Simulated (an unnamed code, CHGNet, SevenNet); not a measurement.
How well does each level of theory give the elastic constant C13 of hcp Zn?

Reference value: 52.8 GPa (measured, 0 K, extrapolated to 0 K; zero-point effects included; as tabulated in Galib et al. (2023), arXiv:2209.08184).

```tsv
level (code)	value (GPa)	cell (Å³/atom)	difference (%)
CHGNet 0.3.0 (CHGNet)	53.9	15.36	+2.1
SevenNet-l3i5 (SevenNet)	42.9	15.48	-18.8
LDA (unnamed code)	63.0	13.62	+19.3
PBE (unnamed code)	43.0	15.24	-18.6
PBEsol (unnamed code)	56.0	14.22	+6.1
r²SCAN (unnamed code)	53.2	14.47	+0.8
```

Nearest, and too close to rank with a margin of 3.3 % (twice that across the reference) picked here for doubts on the reference and the settings, and for temperature and zero-point motion: r²SCAN (+0.8 %), CHGNet 0.3.0 (+2.1 %). Farthest off: SevenNet-l3i5 (-18.8 %), LDA (+19.3 %), PBE (-18.6 %). Within 20 %: CHGNet 0.3.0, SevenNet-l3i5, LDA, PBE, PBEsol, r²SCAN.

The reference is extrapolated to 0 K and still includes zero-point effects, while the calculations are for a static lattice, so the differences are not the levels' errors alone.  Each level is taken at its own relaxed cell. Cutoffs differ between the levels. The unnamed code's density-functional and Hartree–Fock values are scalar-relativistic unless marked +SOC, with PAW data made under PBE.

Machine-learned potentials (CHGNet 0.3.0, SevenNet-l3i5) are trained on DFT data, which may include these solids.

Differences are worked out from the printed values.

The unnamed code is a quantum-chemistry and plane-wave program.
